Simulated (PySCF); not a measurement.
**C2 (SMILES [C]#[C]) at FCI/STO-3G**

Aim: the vertical singlet–triplet gap of C2 at FCI/STO-3G, from 2 runs. The job is set up through a Python script.

The calculation is run with PySCF 2.14.0.

22 further runs of the same task are left out: 11 that didn't finish, 11 set aside as unsound or not needed.

**What is known from experiment.**

Q: What is the electron affinity?
A: Photoelectron imaging of mass-selected C$_2^-$ at 355 nm gives an adiabatic value of $3.2727 \pm 0.0004$ eV, from a fitted band origin [1]. Zero-point energy raises it by roughly 0.005 eV over the difference between the potential minima, well beyond the error bar.

Q: How far above the ground state is the first excited state?
A: The $a\,^3\Pi_u$ term energy $T_e$ is $718.318 \pm 0.001$ cm$^{-1}$, quoted from flame-emission work and used to calibrate the electron affinity [1].

Q: What is the vibrational frequency?
A: The harmonic constant $\omega_e$ of the ground state, quoted from earlier work, is $1854.5 \pm 0.8$ cm$^{-1}$ [1].

Q: How strong is the bond?
A: A measured dissociation energy of 602 kJ/mol is quoted [1]. Counted from the lowest vibrational level, a dissociation energy is about 11 kJ/mol smaller than the well depth.

Q: Where does C$_2$ absorb in the ultraviolet?
A: In neon ice at 6.5 K, the 0–0 transition from the ground state to the $D\,^1\Sigma_u^+$ state (Mulliken system) appears at 232.2 nm [3]. In solid argon, a band assigned to C$_2$ from earlier literature lies at 238.5 nm [2]. The different hosts probably account for the gap.

Sources

[1] "The dicarbon bonding puzzle viewed with photoelectron imaging" (2019, doi:10.1038/s41467-019-13039-y)
[2] "Laboratory experiments on the low temperature formation of carbonaceous grains in the ISM" (2017, arXiv:1710.08445)
[3] "Separate silicate and carbonaceous solids formed from mixed atomic and molecular species diffusing in neon ice" (2020, arXiv:2002.10728)

The runs below aren't set against these values.

## 1. Starting point

C2 has 2 atoms, charge 0, and is taken as a singlet. As SMILES, `[C]#[C]`. The shape is that of a PBE0-D4/def2-TZVP optimisation.

Bond lengths: C1–C2 1.246 Å.

## 2. A single-point energy at FCI/STO-3G

The input, run.py:

```python
# C2
from pyscf import gto, scf, mcscf
from pyscf import fci

mol = gto.Mole()
mol.atom = '''
C    0.000000   0.000000  -0.042700
C    0.000000   0.000000   1.203460
'''
mol.basis = 'sto-3g'
mol.max_memory = 1860
mol.verbose = 3
mol.build()

myscf = scf.RHF(mol)
myscf.conv_tol = 1e-10
myscf.kernel()
if not myscf.converged:
    myscf = myscf.newton().run(myscf.mo_coeff, myscf.mo_occ)

cas = mcscf.CASCI(myscf, myscf.mo_coeff.shape[-1] - 2, (mol.nelec[0] - 2, mol.nelec[1] - 2))  # full CI above the frozen core
cas.fcisolver = fci.direct_spin0.FCI(mol)  # even spin states alone
cas.kernel()
print('<S^2> = %.4f' % cas.fcisolver.spin_square(cas.ci, cas.ncas, cas.nelecas)[0])
e_final = cas.e_tot
print('Final energy', e_final)
```

The run is started by

```bash
$ OMP_NUM_THREADS=1 python run.py
```

The log of the run:

```text
converged SCF energy = -74.4218826813531
CASCI E = -74.6899603332648  E(CI) = -17.5097964606625  S^2 = 0.0000000
<S^2> = 0.0000
Final energy -74.68996033326475
```

Run time: 0.89 s. Hardware: 1 thread of Arm Neoverse V1, shared host; peak memory 0.12 GiB.

## 3. The triplet at the same level

The input, input.py:

```python
from pyscf import gto, mcscf

mol = gto.Mole()
mol.atom = 'C 0.000000 -0.000000 -0.042700; C -0.000000 0.000000 1.203460'
mol.verbose = 3
mol.basis = 'sto-3g'
mol.spin = 2
mol.charge = 0
mol.max_memory = 1860
mol.build()

myscf = mol.ROHF()
myscf.conv_tol = 1e-10
myscf.kernel()
if not myscf.converged:
    myscf = myscf.newton().run(myscf.mo_coeff, myscf.mo_occ)

cas = mcscf.CASCI(myscf, myscf.mo_coeff.shape[-1] - 2, (mol.nelec[0] - 2, mol.nelec[1] - 2))  # full CI above the frozen core
cas.fix_spin_(ss=2.0)
cas.kernel()
e_tot = cas.e_tot
print('E = %.10f Eh' % e_tot)
```

The run is started by

```bash
$ OMP_NUM_THREADS=1 python input.py
```

The log of the run:

```text
converged SCF energy = -74.4900650183395
CASCI E = -74.6412410616157  E(CI) = -17.4608720016731  S^2 = 2.0000000
E = -74.6412410616 Eh
```

It took 0.83 s on 1 thread of Arm Neoverse V1, shared host; peak memory 0.12 GiB.

## 4. Summary of results

Level: FCI/STO-3G, 2 core orbitals frozen.

```
                                            quantity         value
                               singlet: total energy  -74.68996 Eh
       singlet: dipole moment (Hartree–Fock density)        0.00 D
        singlet: HOMO energy (Hartree–Fock orbitals)     -10.03 eV
        singlet: LUMO energy (Hartree–Fock orbitals)       0.88 eV
      singlet: HOMO–LUMO gap (Hartree–Fock orbitals)      10.91 eV
singlet: correlation energy (2 core orbitals frozen)    -268.1 mEh
                               triplet: total energy  -74.64124 Eh
       triplet: dipole moment (Hartree–Fock density)        0.00 D
triplet: correlation energy (2 core orbitals frozen)    -151.2 mEh
    vertical energy of the triplet above the singlet      1.326 eV
```

**Reading.** At this shape the triplet lies 1.33 eV (128 kJ/mol) above the singlet. In a minimal basis such a difference can be off by several eV, whatever the method.
